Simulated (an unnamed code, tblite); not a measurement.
**The cluster Te2Pt: removing and adding an electron**

What does removing or adding an electron cost or gain for the cluster Te2Pt? Each charged state is run at several levels.

Program: unnamed code, Gaussian basis. Level of theory: as each input shows. These are calculated values, not measurements.

The runs, in order: charge +1 doublet, at the geometry of the singlet (PBE0-D4/def2-TZVP, PBE-D4/def2-TZVP, r2SCAN-D4/def2-TZVP); charge -1 doublet, at the geometry of the singlet (PBE0-D4/def2-TZVPD, PBE-D4/def2-TZVPD, r2SCAN-D4/def2-TZVPD); the starting singlet's energies come from earlier runs.

1 further run of the same task is left out (it didn't finish).

**1. The relaxed structure**

The geometry is that of the singlet, from an earlier relaxation (PBE0-D4/def2-TZVP). At that level it is the lowest of the isomers that a small search found.

3 atoms, charge 0, spin multiplicity 1.

Atoms are counted from 1 here; the program's logs count them from 0.

Bond lengths: Pt1–Te2 2.548 Å, Pt1–Te3 2.548 Å, Te2–Te3 2.688 Å. Angles: Te2–Pt1–Te3 63.7°, Pt1–Te2–Te3 58.2°, Pt1–Te3–Te2 58.2°.

Pt, Te take a core potential in the def2 sets. No spin-orbit coupling is included.

**2. Charge +1 doublet at the fixed geometry, first pass, PBE0-D4/def2-SVP**

Contents of in.yaml:

```yaml
crystal:
  periodic: [false, false, false]
  atoms:
    - {symbol: Pt, position_ang: [-0.273256, -1.373897, -0.347865]}
    - {symbol: Te, position_ang: [-0.778526, 0.620336, 1.155812]}
    - {symbol: Te, position_ang: [1.051792, 0.753561, -0.807937]}
basis:
  gaussian: {orbitals: def2-SVP}
total_charge: 1
magnetization: {spin_polarized: true, initial_magnetization: 1}
hamiltonian: {xc: pbe0, dispersion: d4}
output: {orbitals: {seedname: orbitals}}
```

Started as:

```console
$ dft run in.yaml --threads 2 --pin off --events-out ev --progress --plain --max-ram 4352MiB
```

Output:

```text
Functional definition: PBE0
  name "PBE0"
  cite "Adamo & Barone, J. Chem. Phys. 110, 6158 (1999) doi:10.1063/1.478522"
  cite "Perdew, Burke & Ernzerhof, Phys. Rev. Lett. 77, 3865 (1996) doi:10.1103/PhysRevLett.77.3865"
  parent pbe
  parameter a = 0.25
  parameter kappa = 0.804
  parameter beta = 0.06672455060314922
  exchange = (1 - a)*pbe_x(kappa = kappa, mu = beta*pi^2/3) + a*exact_x
  correlation = pbe_c(beta = beta)
992 factors; integrals over basis functions are off by at most 2.3e-4 eV
mean field evaluation 1: about -17812.1316 eV, gradient 4.9e1 eV
mean field evaluation 2: about -17462.2466 eV, gradient 2.2e2 eV
mean field evaluation 4: about -17826.0864 eV, gradient 1.4e1 eV
mean field evaluation 8: about -17827.1845 eV, gradient 5.9e-1 eV
mean field evaluation 16: about -17827.3204 eV, gradient 9.3e-3 eV
mean field evaluation 32: about -17827.8404 eV, gradient 1.5e-4 eV
mean field evaluation 64: about -17827.3117 eV, gradient 3.8e0 eV
mean field -17827.84044488 eV, -655.1610522051 hartree, gradient 1.3e-5 eV, S^2 0.754284; 6 other end points of the search recorded, 0 dependent functions left out
reference -17827.84046979 eV, -655.1610531205 hartree; 33, 32 occupied and 51, 52 virtual orbitals, 992 factors
Total energy: -17827.97357451 eV, -655.1659446288 hartree
```

It took 13 s on 2 threads of Arm Neoverse V2, shared host.

HOMO -11.38 eV, LUMO -9.27 eV (over both spins); ⟨S²⟩ 0.754 (pure: 0.75).

**3. Charge +1 doublet at the fixed geometry, PBE0-D4/def2-TZVP**

start.molden holds the orbitals of an earlier run on this state, given as this run's starting guess.

Edit in.yaml of step 2 so:

```diff
@@ -7,3 +7,3 @@
 basis:
-  gaussian: {orbitals: def2-SVP}
+  gaussian: {orbitals: def2-TZVP, initial_orbitals: start.molden}
 total_charge: 1
@@ -11,2 +11,3 @@
 hamiltonian: {xc: pbe0, dispersion: d4}
+scf: {omitted_lower_state_checks: [starts]}
 output: {orbitals: {seedname: orbitals}}
```

Same command.

Output:

```text
Functional definition: PBE0
  name "PBE0"
  cite "Adamo & Barone, J. Chem. Phys. 110, 6158 (1999) doi:10.1063/1.478522"
  cite "Perdew, Burke & Ernzerhof, Phys. Rev. Lett. 77, 3865 (1996) doi:10.1103/PhysRevLett.77.3865"
  parent pbe
  parameter a = 0.25
  parameter kappa = 0.804
  parameter beta = 0.06672455060314922
  exchange = (1 - a)*pbe_x(kappa = kappa, mu = beta*pi^2/3) + a*exact_x
  correlation = pbe_c(beta = beta)
these checks for a lower state are left out or cut short: starts
1290 factors; their error is unknown
mean field evaluation 1: about -17827.8873 eV, gradient 1.9e1 eV
mean field evaluation 2: about -17828.5230 eV, gradient 7.2e-1 eV
mean field evaluation 4: about -17828.8522 eV, gradient 4.9e-1 eV
mean field evaluation 8: about -17828.8527 eV, gradient 2.7e-5 eV
mean field -17828.85271244 eV, -655.1982523519 hartree, gradient 2.7e-5 eV, S^2 0.755874; 0 other end points of the search recorded, 0 dependent functions left out
reference -17828.85273899 eV, -655.1982533275 hartree; 33, 32 occupied and 107, 108 virtual orbitals, 1290 factors
Total energy: -17828.98584371 eV, -655.2031448359 hartree
Checks for a lower state left out: starts
```

Wall time 6.5 s (2 threads of Arm Neoverse V2, shared host).

Report: HOMO -11.31 eV, LUMO -9.18 eV (over both spins); ⟨S²⟩ 0.756 (pure: 0.75).

**4. Charge +1 doublet at the fixed geometry, PBE-D4/def2-TZVP**

Edit in.yaml of step 3 so:

```diff
@@ -10,3 +10,3 @@
 magnetization: {spin_polarized: true, initial_magnetization: 1}
-hamiltonian: {xc: pbe0, dispersion: d4}
+hamiltonian: {xc: pbe, dispersion: d4}
 scf: {omitted_lower_state_checks: [starts]}
```

The command is unchanged.

Output:

```text
Functional definition: PBE
  name "PBE"
  cite "Perdew, Burke & Ernzerhof, Phys. Rev. Lett. 77, 3865 (1996) doi:10.1103/PhysRevLett.77.3865"
  parent pbe
  parameter kappa = 0.804
  parameter beta = 0.06672455060314922
  exchange = pbe_x(kappa = kappa, mu = beta*pi^2/3)
  correlation = pbe_c(beta = beta)
these checks for a lower state are left out or cut short: starts
1168 factors; their error is unknown
mean field evaluation 1: about -17829.9108 eV, gradient 5.5e0 eV
mean field evaluation 2: about -17830.0230 eV, gradient 1.7e-1 eV
mean field evaluation 4: about -17829.7699 eV, gradient 5.5e-3 eV
mean field evaluation 8: about -17829.7699 eV, gradient 6.9e-5 eV
mean field -17829.76985313 eV, -655.2319566503 hartree, gradient 8.8e-6 eV, S^2 0.752069; 0 other end points of the search recorded, 0 dependent functions left out
reference -17829.76988854 eV, -655.2319579517 hartree; 33, 32 occupied and 107, 108 virtual orbitals, 1168 factors
Total energy: -17829.92710074 eV, -655.2377353935 hartree
Checks for a lower state left out: starts
```

It took 4.3 s on 2 threads of Arm Neoverse V2, shared host.

HOMO -10.20 eV, LUMO -9.89 eV (over both spins); ⟨S²⟩ 0.752 (pure: 0.75).

**5. Charge +1 doublet at the fixed geometry, r2SCAN-D4/def2-TZVP**

Edit in.yaml of step 4 so:

```diff
@@ -10,3 +10,3 @@
 magnetization: {spin_polarized: true, initial_magnetization: 1}
-hamiltonian: {xc: pbe, dispersion: d4}
+hamiltonian: {xc: r2scan, dispersion: d4}
 scf: {omitted_lower_state_checks: [starts]}
```

Launched as before.

Output:

```text
Functional definition: r2SCAN
  name "r2SCAN"
  cite "Furness, Kaplan, Ning, Perdew & Sun, J. Phys. Chem. Lett. 11, 8208 (2020) doi:10.1021/acs.jpclett.0c02405"
  cite "Furness, Kaplan, Ning, Perdew & Sun, J. Phys. Chem. Lett. 11, 9248 (2020) doi:10.1021/acs.jpclett.0c03077"
  parent r2scan
  parameter k0 = 0.174
  parameter k1 = 0.065
  parameter a1 = 4.9479
  exchange = r2scan_x(k0 = k0, k1 = k1, a1 = a1)
  correlation = r2scan_c
these checks for a lower state are left out or cut short: starts
1168 factors; their error is unknown
mean field evaluation 1: about -17835.8675 eV, gradient 4.5e0 eV
mean field evaluation 2: about -17835.9278 eV, gradient 1.1e-1 eV
mean field evaluation 4: about -17835.6734 eV, gradient 3.8e-3 eV
mean field evaluation 8: about -17835.6734 eV, gradient 5.8e-5 eV
mean field -17835.67344639 eV, -655.4489097010 hartree, gradient 2.8e-6 eV, S^2 0.754831; 0 other end points of the search recorded, 0 dependent functions left out
reference -17835.67346203 eV, -655.4489102759 hartree; 33, 32 occupied and 107, 108 virtual orbitals, 1168 factors
Total energy: -17835.69945905 eV, -655.4498656487 hartree
Checks for a lower state left out: starts
```

It took 9.5 s on 2 threads of Arm Neoverse V2, shared host.

From the report: HOMO -10.48 eV, LUMO -9.88 eV (over both spins); ⟨S²⟩ 0.755 (pure: 0.75).

**6. Vertical ionisation energy**

Charged state less starting state, singlet to doublet; the starting state's energies are those of its earlier runs.

```csv
level,vertical ionisation energy (eV),time
PBE-D4/def2-TZVP†,+6.93,7.4 s
r2SCAN-D4/def2-TZVP†,+7.00,14 s
PBE0-D4/def2-TZVP,+7.11,11 s
```

Times add the two runs; a level without a time comes out of a correlated run. † marks a level with a doubtful state (flagged, unstable, out of aufbau order, or strongly spin-contaminated); such levels are left out of the summary.

Beside −ε(HOMO) of the starting state:

```csv
level,−ε(HOMO) (eV),by difference (eV),mismatch (eV)
PBE0-D4/def2-TZVP,5.25,7.11,-1.86
```

**7. Charge -1 doublet at the fixed geometry, first pass, PBE0-D4/def2-SVP**

Contents of in.yaml:

```yaml
crystal:
  periodic: [false, false, false]
  atoms:
    - {symbol: Pt, position_ang: [-0.273256, -1.373897, -0.347865]}
    - {symbol: Te, position_ang: [-0.778526, 0.620336, 1.155812]}
    - {symbol: Te, position_ang: [1.051792, 0.753561, -0.807937]}
basis:
  gaussian: {orbitals: def2-SVP}
total_charge: -1
magnetization: {spin_polarized: true, initial_magnetization: 1}
hamiltonian: {xc: pbe0, dispersion: d4}
output: {orbitals: {seedname: orbitals}}
```

The command is unchanged.

Output, shortened:

```text
Functional definition: PBE0
  name "PBE0"
  cite "Adamo & Barone, J. Chem. Phys. 110, 6158 (1999) doi:10.1063/1.478522"
  cite "Perdew, Burke & Ernzerhof, Phys. Rev. Lett. 77, 3865 (1996) doi:10.1103/PhysRevLett.77.3865"
  parent pbe
[...]
992 factors; integrals over basis functions are off by at most 2.3e-4 eV
[...]
mean field -17837.07961551 eV, -655.5005854631 hartree, gradient 9.4e-6 eV, S^2 0.761847; 11 other end points of the search recorded, 0 dependent functions left out
reference -17837.07963831 eV, -655.5005863010 hartree; 34, 33 occupied and 50, 51 virtual orbitals, 992 factors
Total energy: -17837.23315935 eV, -655.5062280953 hartree
```

Run time: 18 s. Hardware: 2 threads of Arm Neoverse V2, shared host.

From the report: HOMO -0.01 eV, LUMO 1.70 eV (over both spins); ⟨S²⟩ 0.762 (pure: 0.75).

**8. Charge -1 doublet at the fixed geometry, PBE0-D4/def2-TZVPD**

Edit in.yaml of step 7 so:

```diff
@@ -7,3 +7,3 @@
 basis:
-  gaussian: {orbitals: def2-SVP}
+  gaussian: {orbitals: def2-TZVPD, initial_orbitals: start.molden}
 total_charge: -1
@@ -11,2 +11,3 @@
 hamiltonian: {xc: pbe0, dispersion: d4}
+scf: {omitted_lower_state_checks: [starts]}
 output: {orbitals: {seedname: orbitals}}
```

Launched as before.

Output:

```text
Functional definition: PBE0
  name "PBE0"
  cite "Adamo & Barone, J. Chem. Phys. 110, 6158 (1999) doi:10.1063/1.478522"
  cite "Perdew, Burke & Ernzerhof, Phys. Rev. Lett. 77, 3865 (1996) doi:10.1103/PhysRevLett.77.3865"
  parent pbe
  parameter a = 0.25
  parameter kappa = 0.804
  parameter beta = 0.06672455060314922
  exchange = (1 - a)*pbe_x(kappa = kappa, mu = beta*pi^2/3) + a*exact_x
  correlation = pbe_c(beta = beta)
these checks for a lower state are left out or cut short: starts
1366 factors; their error is unknown
mean field evaluation 1: about -17837.0892 eV, gradient 2.1e1 eV
mean field evaluation 2: about -17837.8078 eV, gradient 1.0e0 eV
mean field evaluation 4: about -17838.1843 eV, gradient 4.4e-1 eV
mean field evaluation 8: about -17838.1846 eV, gradient 2.0e-5 eV
mean field -17838.18463471 eV, -655.5411941698 hartree, gradient 9.2e-6 eV, S^2 0.763313; 0 other end points of the search recorded, 0 dependent functions left out
reference -17838.18467509 eV, -655.5411956537 hartree; 34, 33 occupied and 127, 128 virtual orbitals, 1366 factors
Total energy: -17838.33819613 eV, -655.5468374479 hartree
Checks for a lower state left out: starts
```

Wall time 18 s (2 threads of Arm Neoverse V2, shared host); peak memory 0.87 GiB.

Report: HOMO -0.33 eV, LUMO 1.43 eV (over both spins); ⟨S²⟩ 0.763 (pure: 0.75).

**9. Charge -1 doublet at the fixed geometry, PBE-D4/def2-TZVPD**

Edit in.yaml of step 8 so:

```diff
@@ -10,3 +10,3 @@
 magnetization: {spin_polarized: true, initial_magnetization: 1}
-hamiltonian: {xc: pbe0, dispersion: d4}
+hamiltonian: {xc: pbe, dispersion: d4}
 scf: {omitted_lower_state_checks: [starts]}
```

Same command.

Output:

```text
Functional definition: PBE
  name "PBE"
  cite "Perdew, Burke & Ernzerhof, Phys. Rev. Lett. 77, 3865 (1996) doi:10.1103/PhysRevLett.77.3865"
  parent pbe
  parameter kappa = 0.804
  parameter beta = 0.06672455060314922
  exchange = pbe_x(kappa = kappa, mu = beta*pi^2/3)
  correlation = pbe_c(beta = beta)
these checks for a lower state are left out or cut short: starts
1275 factors; their error is unknown
mean field evaluation 1: about -17838.7629 eV, gradient 5.3e0 eV
mean field evaluation 2: about -17838.8783 eV, gradient 1.9e-1 eV
mean field evaluation 4: about -17838.8759 eV, gradient 7.9e-2 eV
mean field evaluation 8: about -17838.8759 eV, gradient 2.3e-5 eV
mean field evaluation 16: about -17838.8759 eV, gradient 3.8e-6 eV
mean field -17838.87589056 eV, -655.5665973536 hartree, gradient 3.8e-6 eV, S^2 0.755017; 0 other end points of the search recorded, 0 dependent functions left out
reference -17838.87594037 eV, -655.5665991841 hartree; 34, 33 occupied and 127, 128 virtual orbitals, 1275 factors
Total energy: -17839.05726608 eV, -655.5732627813 hartree
Checks for a lower state left out: starts
```

It took 12 s on 2 threads of Arm Neoverse V2, shared host.

HOMO 0.54 eV, LUMO 0.65 eV (over both spins); ⟨S²⟩ 0.755 (pure: 0.75). Doubts: highest occupied level lies above zero.

**10. Charge -1 doublet at the fixed geometry, r2SCAN-D4/def2-TZVPD**

Edit in.yaml of step 9 so:

```diff
@@ -10,3 +10,3 @@
 magnetization: {spin_polarized: true, initial_magnetization: 1}
-hamiltonian: {xc: pbe, dispersion: d4}
+hamiltonian: {xc: r2scan, dispersion: d4}
 scf: {omitted_lower_state_checks: [starts]}
```

Launched as before.

Output:

```text
Functional definition: r2SCAN
  name "r2SCAN"
  cite "Furness, Kaplan, Ning, Perdew & Sun, J. Phys. Chem. Lett. 11, 8208 (2020) doi:10.1021/acs.jpclett.0c02405"
  cite "Furness, Kaplan, Ning, Perdew & Sun, J. Phys. Chem. Lett. 11, 9248 (2020) doi:10.1021/acs.jpclett.0c03077"
  parent r2scan
  parameter k0 = 0.174
  parameter k1 = 0.065
  parameter a1 = 4.9479
  exchange = r2scan_x(k0 = k0, k1 = k1, a1 = a1)
  correlation = r2scan_c
these checks for a lower state are left out or cut short: starts
1275 factors; their error is unknown
mean field evaluation 1: about -17844.8838 eV, gradient 4.2e0 eV
mean field evaluation 2: about -17844.9439 eV, gradient 1.2e-1 eV
mean field evaluation 4: about -17844.9409 eV, gradient 5.6e-3 eV
mean field evaluation 8: about -17844.9409 eV, gradient 4.0e-5 eV
mean field -17844.94090240 eV, -655.7894824278 hartree, gradient 3.1e-6 eV, S^2 0.767347; 0 other end points of the search recorded, 0 dependent functions left out
reference -17844.94095803 eV, -655.7894844722 hartree; 34, 33 occupied and 127, 128 virtual orbitals, 1275 factors
Total energy: -17844.97094302 eV, -655.7905864004 hartree
Checks for a lower state left out: starts
```

Wall time 29 s (2 threads of Arm Neoverse V2, shared host).

Report: HOMO 0.43 eV, LUMO 0.86 eV (over both spins); ⟨S²⟩ 0.767 (pure: 0.75). Doubts: highest occupied level lies above zero.

**11. Vertical electron affinity**

Starting state less charged state (positive: the electron is bound), singlet to doublet; the starting state's energies are those of its earlier runs.

```csv
level,vertical electron affinity (eV),time
PBE-D4/def2-TZVPD†,+2.18,19 s
r2SCAN-D4/def2-TZVPD†,+2.26,35 s
PBE0-D4/def2-TZVPD,+2.23,22 s
```

Times add the two runs; a level without a time comes out of a correlated run. † marks a level with a doubtful state (flagged, unstable, out of aufbau order, or strongly spin-contaminated); such levels are left out of the summary.

Beside −ε(LUMO) of the starting state:

```csv
level,−ε(LUMO) (eV),by difference (eV),mismatch (eV)
PBE0-D4/def2-TZVPD,3.87,2.23,+1.63
```

**12. Summary of results**

```
                                             quantity              value
 vertical ionisation energy, functionals in def2-TZVP  7.11 eV (PBE0-D4)
vertical electron affinity, functionals in def2-TZVPD  2.23 eV (PBE0-D4)
```

**Reading.** The vertical ionisation energy is 7.11 eV at PBE0-D4/def2-TZVP. The vertical electron affinity is 2.23 eV at PBE0-D4/def2-TZVPD. The charged states' spins were chosen beforehand and needn't be their lowest.
